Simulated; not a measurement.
**AlH₄+ (singlet): r2SCAN, PBE0, B3LYP over a scan of the distance H2–H3, cc-pVDZ**

Aim: run AlH₄+ (singlet) with these functionals over a scan of the distance H2–H3, and hold them against the top wave-function level at the same points.

Program: an electronic-structure code, Gaussian basis. Level of theory: cc-pVDZ, all electrons in the functionals. These are calculated values, not measurements.

The runs, in order: r2SCAN, PBE0, B3LYP, at 0.607 Å; 0.693 Å; 0.770 Å; 0.826 Å; 0.949 Å; 1.053 Å; 1.226 Å; 1.396 Å; 1.651 Å; 2.068 Å; 2.596 Å.

52 further runs of the same task are left out: 33 for a known fault of the program, 1 for a mislabelled method, 13 that didn't finish, 5 set aside as unsound or not needed.

## 1. The system

The geometry derives from a PBE0/def2-TZVP stationary point (not a proven minimum). One bond is set to the value named and the two fragments are kept rigid.

5 atoms, charge 1, spin multiplicity 1.

Atoms are counted from 1 here; the program's logs count them from 0.

Bond lengths: Al1–H4 1.552 Å, Al1–H5 1.552 Å, H2–H3 0.770 Å. Angles: H4–Al1–H5 164.0°.

No dispersion term is added. B3LYP takes the VWN-RPA correlation.

The geometry shown and the zero of energy belong to the point 0.770 Å. The yardstick, FCI, and other wave-function levels (R restricted, U unrestricted, valence and pair active spaces) come from earlier runs.

## 2. r2SCAN, 0.607 Å

File in.yaml:

```yaml
crystal:
  periodic: [false, false, false]
  atoms:
    - {symbol: Al, position_ang: [0.000000, 0.005284, -0.118619]}
    - {symbol: H, position_ang: [0.000000, -0.379509, 1.922431]}
    - {symbol: H, position_ang: [0.000000, 0.227491, 1.922431]}
    - {symbol: H, position_ang: [-0.000002, 1.542219, -0.334770]}
    - {symbol: H, position_ang: [0.000002, -1.531651, -0.334771]}
basis:
  gaussian: {orbitals: cc-pVDZ}
total_charge: 1
hamiltonian: {xc: {name: r2SCAN}}
output: {forces: true}
```

Started as:

```console
$ dft run in.yaml --threads 1 --pin off --events-out ev --progress --plain --max-ram 2393MiB
```

Log, cut to the lines that bear on the results:

```text
Functional definition: r2SCAN
  name "r2SCAN"
  cite "Furness, Kaplan, Ning, Perdew & Sun, J. Phys. Chem. Lett. 11, 8208 (2020) doi:10.1021/acs.jpclett.0c02405"
  cite "Furness, Kaplan, Ning, Perdew & Sun, J. Phys. Chem. Lett. 11, 9248 (2020) doi:10.1021/acs.jpclett.0c03077"
  parent r2scan
[...]
485 factors; their error is unknown
[...]
mean field -6650.89892563 eV, -244.4160273757 hartree, gradient 8.9e-5 eV, S^2 0.000000; 0 other end points of the search recorded, 0 dependent functions left out
[...]
reference -6650.89893690 eV, -244.4160277900 hartree; 8, 8 occupied and 30, 30 virtual orbitals, 485 factors
Total energy: -6650.89893690 eV, -244.4160277900 hartree
Atom 0 at     0.000000     0.005284    -0.118619 Å, force     0.000000    -0.072960    -0.160952 eV/Å
Atom 1 at     0.000000    -0.379509     1.922431 Å, force     0.000012    -9.690145     0.019062 eV/Å
Atom 2 at     0.000000     0.227491     1.922431 Å, force    -0.000012     9.751121     0.116387 eV/Å
Atom 3 at    -0.000002     1.542219    -0.334770 Å, force    -0.000000     0.098045     0.046370 eV/Å
Atom 4 at     0.000002    -1.531651    -0.334771 Å, force     0.000000    -0.086061    -0.020866 eV/Å
Dipole moment:    -0.000000     0.000487     0.188448 e Å
```

Run time: 1.2 s. Hardware: 1 thread of Arm Neoverse V1, shared host.

## 3. r2SCAN, 0.693 Å

File in.yaml:

```yaml
crystal:
  periodic: [false, false, false]
  atoms:
    - {symbol: Al, position_ang: [0.000000, 0.002489, -0.118619]}
    - {symbol: H, position_ang: [0.000000, -0.382304, 1.922431]}
    - {symbol: H, position_ang: [0.000000, 0.310696, 1.922431]}
    - {symbol: H, position_ang: [-0.000002, 1.539424, -0.334770]}
    - {symbol: H, position_ang: [0.000002, -1.534446, -0.334771]}
basis:
  gaussian: {orbitals: cc-pVDZ}
total_charge: 1
hamiltonian: {xc: {name: r2SCAN}}
```

Same command.

Log, cut to the lines that bear on the results:

```text
Functional definition: r2SCAN
  name "r2SCAN"
  cite "Furness, Kaplan, Ning, Perdew & Sun, J. Phys. Chem. Lett. 11, 8208 (2020) doi:10.1021/acs.jpclett.0c02405"
  cite "Furness, Kaplan, Ning, Perdew & Sun, J. Phys. Chem. Lett. 11, 9248 (2020) doi:10.1021/acs.jpclett.0c03077"
  parent r2scan
[...]
485 factors; their error is unknown
[...]
mean field -6651.44767073 eV, -244.4361933863 hartree, gradient 1.3e-5 eV, S^2 0.000000; 0 other end points of the search recorded, 0 dependent functions left out
reference -6651.44768195 eV, -244.4361937986 hartree; 8, 8 occupied and 30, 30 virtual orbitals, 485 factors
Total energy: -6651.44768195 eV, -244.4361937986 hartree
```

Wall time 1.1 s (1 thread of Arm Neoverse V1, shared host).

## 4. r2SCAN, 0.770 Å

File in.yaml:

```yaml
crystal:
  periodic: [false, false, false]
  atoms:
    - {symbol: Al, position_ang: [0.000000, 0.000000, -0.118619]}
    - {symbol: H, position_ang: [0.000000, -0.384792, 1.922431]}
    - {symbol: H, position_ang: [0.000000, 0.384794, 1.922430]}
    - {symbol: H, position_ang: [0.000000, 1.536935, -0.334772]}
    - {symbol: H, position_ang: [0.000000, -1.536935, -0.334770]}
basis:
  gaussian: {orbitals: cc-pVDZ}
total_charge: 1
hamiltonian: {xc: {name: r2SCAN}}
```

Launched as before.

Log, cut to the lines that bear on the results:

```text
Functional definition: r2SCAN
  name "r2SCAN"
  cite "Furness, Kaplan, Ning, Perdew & Sun, J. Phys. Chem. Lett. 11, 8208 (2020) doi:10.1021/acs.jpclett.0c02405"
  cite "Furness, Kaplan, Ning, Perdew & Sun, J. Phys. Chem. Lett. 11, 9248 (2020) doi:10.1021/acs.jpclett.0c03077"
  parent r2scan
[...]
485 factors; their error is unknown
[...]
mean field -6651.58637719 eV, -244.4412907547 hartree, gradient 2.6e-5 eV, S^2 0.000000; 0 other end points of the search recorded, 0 dependent functions left out
reference -6651.58638839 eV, -244.4412911663 hartree; 8, 8 occupied and 30, 30 virtual orbitals, 485 factors
Total energy: -6651.58638839 eV, -244.4412911663 hartree
```

Run time: 1.1 s. Hardware: 1 thread of Arm Neoverse V1, shared host.

## 5. r2SCAN, 0.826 Å

File in.yaml:

```yaml
crystal:
  periodic: [false, false, false]
  atoms:
    - {symbol: Al, position_ang: [0.000000, -0.001833, -0.118619]}
    - {symbol: H, position_ang: [0.000001, -0.386626, 1.922431]}
    - {symbol: H, position_ang: [-0.000001, 0.439374, 1.922431]}
    - {symbol: H, position_ang: [-0.000002, 1.535102, -0.334770]}
    - {symbol: H, position_ang: [0.000002, -1.538768, -0.334771]}
basis:
  gaussian: {orbitals: cc-pVDZ}
total_charge: 1
hamiltonian: {xc: {name: r2SCAN}}
```

Launched as before.

Log, cut to the lines that bear on the results:

```text
Functional definition: r2SCAN
  name "r2SCAN"
  cite "Furness, Kaplan, Ning, Perdew & Sun, J. Phys. Chem. Lett. 11, 8208 (2020) doi:10.1021/acs.jpclett.0c02405"
  cite "Furness, Kaplan, Ning, Perdew & Sun, J. Phys. Chem. Lett. 11, 9248 (2020) doi:10.1021/acs.jpclett.0c03077"
  parent r2scan
[...]
485 factors; their error is unknown
[...]
mean field -6651.55634446 eV, -244.4401870721 hartree, gradient 1.8e-5 eV, S^2 0.000000; 0 other end points of the search recorded, 0 dependent functions left out
reference -6651.55635565 eV, -244.4401874831 hartree; 8, 8 occupied and 30, 30 virtual orbitals, 485 factors
Total energy: -6651.55635565 eV, -244.4401874831 hartree
```

Run time: 1.1 s. Hardware: 1 thread of Arm Neoverse V1, shared host.

From 0.770 Å: +0.030 eV.

## 6. r2SCAN, 0.949 Å

File in.yaml:

```yaml
crystal:
  periodic: [false, false, false]
  atoms:
    - {symbol: Al, position_ang: [0.000000, -0.005831, -0.118619]}
    - {symbol: H, position_ang: [0.000001, -0.390624, 1.922431]}
    - {symbol: H, position_ang: [-0.000001, 0.558376, 1.922431]}
    - {symbol: H, position_ang: [-0.000002, 1.531104, -0.334770]}
    - {symbol: H, position_ang: [0.000002, -1.542766, -0.334771]}
basis:
  gaussian: {orbitals: cc-pVDZ}
total_charge: 1
hamiltonian: {xc: {name: r2SCAN}}
output: {forces: true}
```

Launched as before.

Log, cut to the lines that bear on the results:

```text
Functional definition: r2SCAN
  name "r2SCAN"
  cite "Furness, Kaplan, Ning, Perdew & Sun, J. Phys. Chem. Lett. 11, 8208 (2020) doi:10.1021/acs.jpclett.0c02405"
  cite "Furness, Kaplan, Ning, Perdew & Sun, J. Phys. Chem. Lett. 11, 9248 (2020) doi:10.1021/acs.jpclett.0c03077"
  parent r2scan
[...]
485 factors; their error is unknown
[...]
Atom 1 at     0.000001    -0.390624     1.922431 Å, force    -0.000004     3.155495     0.013097 eV/Å
Atom 2 at    -0.000001     0.558376     1.922431 Å, force     0.000004    -3.245703    -0.090000 eV/Å
Atom 3 at    -0.000002     1.531104    -0.334770 Å, force    -0.000000     0.108321    -0.090067 eV/Å
Atom 4 at     0.000002    -1.542766    -0.334771 Å, force     0.000000    -0.120646    -0.008323 eV/Å
Dipole moment:     0.000000     0.007247     0.257040 e Å
```

Run time: 1.2 s. Hardware: 1 thread of Arm Neoverse V1, shared host.

From 0.770 Å: +0.325 eV.

## 7. r2SCAN, 1.053 Å

File in.yaml:

```yaml
crystal:
  periodic: [false, false, false]
  atoms:
    - {symbol: Al, position_ang: [0.000000, -0.009211, -0.118619]}
    - {symbol: H, position_ang: [0.000001, -0.394004, 1.922431]}
    - {symbol: H, position_ang: [-0.000001, 0.658996, 1.922431]}
    - {symbol: H, position_ang: [-0.000002, 1.527724, -0.334770]}
    - {symbol: H, position_ang: [0.000002, -1.546146, -0.334771]}
basis:
  gaussian: {orbitals: cc-pVDZ}
total_charge: 1
hamiltonian: {xc: {name: r2SCAN}}
output: {forces: true}
```

The command is unchanged.

Log, cut to the lines that bear on the results:

```text
Functional definition: r2SCAN
  name "r2SCAN"
  cite "Furness, Kaplan, Ning, Perdew & Sun, J. Phys. Chem. Lett. 11, 8208 (2020) doi:10.1021/acs.jpclett.0c02405"
  cite "Furness, Kaplan, Ning, Perdew & Sun, J. Phys. Chem. Lett. 11, 9248 (2020) doi:10.1021/acs.jpclett.0c03077"
  parent r2scan
[...]
485 factors; their error is unknown
[...]
Atom 1 at     0.000001    -0.394004     1.922431 Å, force    -0.000005     3.818027    -0.008157 eV/Å
Atom 2 at    -0.000001     0.658996     1.922431 Å, force     0.000005    -3.968748    -0.161718 eV/Å
Atom 3 at    -0.000002     1.527724    -0.334770 Å, force    -0.000000     0.116015    -0.131290 eV/Å
Atom 4 at     0.000002    -1.546146    -0.334771 Å, force     0.000000    -0.135502    -0.002141 eV/Å
Dipole moment:     0.000000     0.015257     0.268905 e Å
```

Run time: 1.2 s. Hardware: 1 thread of Arm Neoverse V1, shared host.

From 0.770 Å: +0.705 eV.

## 8. r2SCAN, 1.226 Å

File in.yaml:

```yaml
crystal:
  periodic: [false, false, false]
  atoms:
    - {symbol: Al, position_ang: [0.000000, -0.014834, -0.118619]}
    - {symbol: H, position_ang: [0.000001, -0.399627, 1.922431]}
    - {symbol: H, position_ang: [-0.000001, 0.826373, 1.922431]}
    - {symbol: H, position_ang: [-0.000002, 1.522101, -0.334770]}
    - {symbol: H, position_ang: [0.000002, -1.551769, -0.334771]}
basis:
  gaussian: {orbitals: cc-pVDZ}
total_charge: 1
hamiltonian: {xc: {name: r2SCAN}}
```

Same command.

Log, cut to the lines that bear on the results:

```text
Functional definition: r2SCAN
  name "r2SCAN"
  cite "Furness, Kaplan, Ning, Perdew & Sun, J. Phys. Chem. Lett. 11, 8208 (2020) doi:10.1021/acs.jpclett.0c02405"
  cite "Furness, Kaplan, Ning, Perdew & Sun, J. Phys. Chem. Lett. 11, 9248 (2020) doi:10.1021/acs.jpclett.0c03077"
  parent r2scan
[...]
485 factors; their error is unknown
[...]
mean field -6650.15965170 eV, -244.3888595600 hartree, gradient 2.1e-5 eV, S^2 0.000000; 0 other end points of the search recorded, 0 dependent functions left out
reference -6650.15966279 eV, -244.3888599673 hartree; 8, 8 occupied and 30, 30 virtual orbitals, 485 factors
Total energy: -6650.15966279 eV, -244.3888599673 hartree
```

It took 1.2 s on 1 thread of Arm Neoverse V1, shared host.

From 0.770 Å: +1.427 eV.

## 9. r2SCAN, 1.396 Å

File in.yaml:

```yaml
crystal:
  periodic: [false, false, false]
  atoms:
    - {symbol: Al, position_ang: [0.000000, -0.020359, -0.118619]}
    - {symbol: H, position_ang: [0.000001, -0.405152, 1.922431]}
    - {symbol: H, position_ang: [-0.000001, 0.990848, 1.922431]}
    - {symbol: H, position_ang: [-0.000002, 1.516576, -0.334770]}
    - {symbol: H, position_ang: [0.000002, -1.557294, -0.334771]}
basis:
  gaussian: {orbitals: cc-pVDZ}
total_charge: 1
magnetization: {spin_polarized: true, initial_magnetization: 0}
hamiltonian: {xc: {name: r2SCAN}}
output: {forces: true}
```

The command is unchanged.

Log, cut to the lines that bear on the results:

```text
Functional definition: r2SCAN
  name "r2SCAN"
  cite "Furness, Kaplan, Ning, Perdew & Sun, J. Phys. Chem. Lett. 11, 8208 (2020) doi:10.1021/acs.jpclett.0c02405"
  cite "Furness, Kaplan, Ning, Perdew & Sun, J. Phys. Chem. Lett. 11, 9248 (2020) doi:10.1021/acs.jpclett.0c03077"
  parent r2scan
[...]
485 factors; their error is unknown
[...]
Atom 1 at     0.000001    -0.405152     1.922431 Å, force    -0.000005     3.666135    -0.149115 eV/Å
Atom 2 at    -0.000001     0.990848     1.922431 Å, force     0.000005    -4.025658    -0.377251 eV/Å
Atom 3 at    -0.000002     1.516576    -0.334770 Å, force    -0.000000     0.157676    -0.254853 eV/Å
Atom 4 at     0.000002    -1.557294    -0.334771 Å, force     0.000000    -0.199371     0.005855 eV/Å
Dipole moment:    -0.000000     0.059696     0.279010 e Å
```

It took 2.3 s on 1 thread of Arm Neoverse V1, shared host.

From the report: ⟨S²⟩ of the determinant 0.000 (pure singlet: 0.00).

From 0.770 Å: +2.133 eV.

## 10. r2SCAN, 1.651 Å

File in.yaml:

```yaml
crystal:
  periodic: [false, false, false]
  atoms:
    - {symbol: Al, position_ang: [0.000000, -0.028646, -0.118619]}
    - {symbol: H, position_ang: [0.000001, -0.413439, 1.922431]}
    - {symbol: H, position_ang: [-0.000001, 1.237561, 1.922431]}
    - {symbol: H, position_ang: [-0.000002, 1.508289, -0.334770]}
    - {symbol: H, position_ang: [0.000002, -1.565581, -0.334771]}
basis:
  gaussian: {orbitals: cc-pVDZ}
total_charge: 1
magnetization: {spin_polarized: true, initial_magnetization: 0}
hamiltonian: {xc: {name: r2SCAN}}
output: {forces: true}
```

Launched as before.

Log:

```text
Functional definition: r2SCAN
  name "r2SCAN"
  cite "Furness, Kaplan, Ning, Perdew & Sun, J. Phys. Chem. Lett. 11, 8208 (2020) doi:10.1021/acs.jpclett.0c02405"
  cite "Furness, Kaplan, Ning, Perdew & Sun, J. Phys. Chem. Lett. 11, 9248 (2020) doi:10.1021/acs.jpclett.0c03077"
  parent r2scan
  parameter k0 = 0.174
  parameter k1 = 0.065
  parameter a1 = 4.9479
  exchange = r2scan_x(k0 = k0, k1 = k1, a1 = a1)
  correlation = r2scan_c
485 factors; their error is unknown
mean field evaluation 1: about -6647.6093 eV, gradient 9.1e0 eV
mean field evaluation 2: about -6647.0934 eV, gradient 1.0e1 eV
mean field evaluation 4: about -6648.5159 eV, gradient 1.0e0 eV
mean field evaluation 8: about -6648.4987 eV, gradient 2.6e-2 eV
mean field evaluation 16: about -6648.5065 eV, gradient 3.6e-1 eV
mean field -6648.50965882 eV, -244.3282234400 hartree, gradient 1.8e-5 eV, S^2 0.143845; 3 other end points of the search recorded, 0 dependent functions left out
the calculation of the forces begins
reference -6648.50967227 eV, -244.3282239342 hartree; 8, 8 occupied and 30, 30 virtual orbitals, 485 factors
Total energy: -6648.50967227 eV, -244.3282239342 hartree
Atom 0 at     0.000000    -0.028646    -0.118619 Å, force    -0.000000     0.491542     1.000810 eV/Å
Atom 1 at     0.000001    -0.413439     1.922431 Å, force    -0.000003     2.629248    -0.291776 eV/Å
Atom 2 at    -0.000001     1.237561     1.922431 Å, force     0.000004    -3.046533    -0.378033 eV/Å
Atom 3 at    -0.000002     1.508289    -0.334770 Å, force    -0.000000     0.181833    -0.318160 eV/Å
Atom 4 at     0.000002    -1.565581    -0.334771 Å, force     0.000000    -0.256090    -0.012842 eV/Å
Dipole moment:    -0.000000     0.100390     0.266659 e Å
```

It took 5 s on 1 thread of Arm Neoverse V1, shared host.

From the report: ⟨S²⟩ of the determinant 0.144 (pure singlet: 0.00).

From 0.770 Å: +3.077 eV.

## 11. r2SCAN, 2.068 Å

File in.yaml:

```yaml
crystal:
  periodic: [false, false, false]
  atoms:
    - {symbol: Al, position_ang: [0.000000, -0.042199, -0.118619]}
    - {symbol: H, position_ang: [0.000001, -0.426992, 1.922431]}
    - {symbol: H, position_ang: [-0.000001, 1.641008, 1.922431]}
    - {symbol: H, position_ang: [-0.000001, 1.494736, -0.334770]}
    - {symbol: H, position_ang: [0.000001, -1.579134, -0.334771]}
basis:
  gaussian: {orbitals: cc-pVDZ}
total_charge: 1
magnetization: {spin_polarized: true, initial_magnetization: 0}
hamiltonian: {xc: {name: r2SCAN}}
```

The command is unchanged.

Log, cut to the lines that bear on the results:

```text
Functional definition: r2SCAN
  name "r2SCAN"
  cite "Furness, Kaplan, Ning, Perdew & Sun, J. Phys. Chem. Lett. 11, 8208 (2020) doi:10.1021/acs.jpclett.0c02405"
  cite "Furness, Kaplan, Ning, Perdew & Sun, J. Phys. Chem. Lett. 11, 9248 (2020) doi:10.1021/acs.jpclett.0c03077"
  parent r2scan
[...]
485 factors; their error is unknown
[...]
mean field -6647.67980968 eV, -244.2977270467 hartree, gradient 2.5e-5 eV, S^2 0.611706; 3 other end points of the search recorded, 0 dependent functions left out
reference -6647.67982386 eV, -244.2977275677 hartree; 8, 8 occupied and 30, 30 virtual orbitals, 485 factors
Total energy: -6647.67982386 eV, -244.2977275677 hartree
```

Run time: 4.7 s. Hardware: 1 thread of Arm Neoverse V1, shared host.

From the report: ⟨S²⟩ of the determinant 0.612 (pure singlet: 0.00). The determinant is far from a pure spin state, so its energy mixes those of several spin states (harmless only where they are near-degenerate, as at dissociation).

From 0.770 Å: +3.907 eV.

## 12. r2SCAN, 2.596 Å

File in.yaml:

```yaml
crystal:
  periodic: [false, false, false]
  atoms:
    - {symbol: Al, position_ang: [0.000000, -0.059359, -0.118619]}
    - {symbol: H, position_ang: [0.000001, -0.444152, 1.922431]}
    - {symbol: H, position_ang: [-0.000001, 2.151848, 1.922431]}
    - {symbol: H, position_ang: [-0.000001, 1.477576, -0.334770]}
    - {symbol: H, position_ang: [0.000001, -1.596294, -0.334771]}
basis:
  gaussian: {orbitals: cc-pVDZ}
total_charge: 1
magnetization: {spin_polarized: true, initial_magnetization: 0}
hamiltonian: {xc: {name: r2SCAN}}
```

Same command.

Log, cut to the lines that bear on the results:

```text
Functional definition: r2SCAN
  name "r2SCAN"
  cite "Furness, Kaplan, Ning, Perdew & Sun, J. Phys. Chem. Lett. 11, 8208 (2020) doi:10.1021/acs.jpclett.0c02405"
  cite "Furness, Kaplan, Ning, Perdew & Sun, J. Phys. Chem. Lett. 11, 9248 (2020) doi:10.1021/acs.jpclett.0c03077"
  parent r2scan
[...]
485 factors; their error is unknown
[...]
mean field -6647.25588790 eV, -244.2821482083 hartree, gradient 6.0e-5 eV, S^2 0.849835; 3 other end points of the search recorded, 0 dependent functions left out
reference -6647.25590274 eV, -244.2821487537 hartree; 8, 8 occupied and 30, 30 virtual orbitals, 485 factors
Total energy: -6647.25590274 eV, -244.2821487537 hartree
```

It took 5 s on 1 thread of Arm Neoverse V1, shared host.

From the report: ⟨S²⟩ of the determinant 0.850 (pure singlet: 0.00). The determinant is far from a pure spin state, so its energy mixes those of several spin states (harmless only where they are near-degenerate, as at dissociation).

From 0.770 Å: +4.330 eV.

## 13. PBE0, 0.607 Å

File in.yaml:

```yaml
crystal:
  periodic: [false, false, false]
  atoms:
    - {symbol: Al, position_ang: [0.000000, 0.005284, -0.118619]}
    - {symbol: H, position_ang: [0.000000, -0.379509, 1.922431]}
    - {symbol: H, position_ang: [0.000000, 0.227491, 1.922431]}
    - {symbol: H, position_ang: [-0.000002, 1.542219, -0.334770]}
    - {symbol: H, position_ang: [0.000002, -1.531651, -0.334771]}
basis:
  gaussian: {orbitals: cc-pVDZ}
total_charge: 1
hamiltonian: {xc: {name: PBE0}}
output: {forces: true, orbitals: {seedname: orbitals}}
```

Same command.

Log, cut to the lines that bear on the results:

```text
Functional definition: PBE0
  name "PBE0"
  cite "Adamo & Barone, J. Chem. Phys. 110, 6158 (1999) doi:10.1063/1.478522"
  cite "Perdew, Burke & Ernzerhof, Phys. Rev. Lett. 77, 3865 (1996) doi:10.1103/PhysRevLett.77.3865"
  parent pbe
[...]
350 factors; integrals over basis functions are off by at most 1.5e-3 eV
[...]
Atom 1 at     0.000000    -0.379509     1.922431 Å, force     0.000012    -9.859254     0.030179 eV/Å
Atom 2 at     0.000000     0.227491     1.922431 Å, force    -0.000012     9.918643     0.133155 eV/Å
Atom 3 at    -0.000002     1.542219    -0.334770 Å, force    -0.000000     0.145051     0.049006 eV/Å
Atom 4 at     0.000002    -1.531651    -0.334771 Å, force     0.000000    -0.133241    -0.016507 eV/Å
Dipole moment:    -0.000000     0.000677     0.176996 e Å
```

Run time: 0.63 s. Hardware: 1 thread of Arm Neoverse V1, shared host.

## 14. PBE0, 0.693 Å

File in.yaml:

```yaml
crystal:
  periodic: [false, false, false]
  atoms:
    - {symbol: Al, position_ang: [0.000000, 0.002489, -0.118619]}
    - {symbol: H, position_ang: [0.000000, -0.382304, 1.922431]}
    - {symbol: H, position_ang: [0.000000, 0.310696, 1.922431]}
    - {symbol: H, position_ang: [-0.000002, 1.539424, -0.334770]}
    - {symbol: H, position_ang: [0.000002, -1.534446, -0.334771]}
basis:
  gaussian: {orbitals: cc-pVDZ}
total_charge: 1
hamiltonian: {xc: {name: PBE0}}
output: {orbitals: {seedname: orbitals}}
```

Launched as before.

Log, cut to the lines that bear on the results:

```text
Functional definition: PBE0
  name "PBE0"
  cite "Adamo & Barone, J. Chem. Phys. 110, 6158 (1999) doi:10.1063/1.478522"
  cite "Perdew, Burke & Ernzerhof, Phys. Rev. Lett. 77, 3865 (1996) doi:10.1103/PhysRevLett.77.3865"
  parent pbe
[...]
350 factors; integrals over basis functions are off by at most 1.4e-3 eV
[...]
mean field -6649.04912654 eV, -244.3480485129 hartree, gradient 1.7e-5 eV, S^2 0.000000; 0 other end points of the search recorded, 0 dependent functions left out
reference -6649.04915434 eV, -244.3480495346 hartree; 8, 8 occupied and 30, 30 virtual orbitals, 350 factors
Total energy: -6649.04915434 eV, -244.3480495346 hartree
```

Run time: 0.51 s. Hardware: 1 thread of Arm Neoverse V1, shared host.

(Part 1 of 3 ends here.)
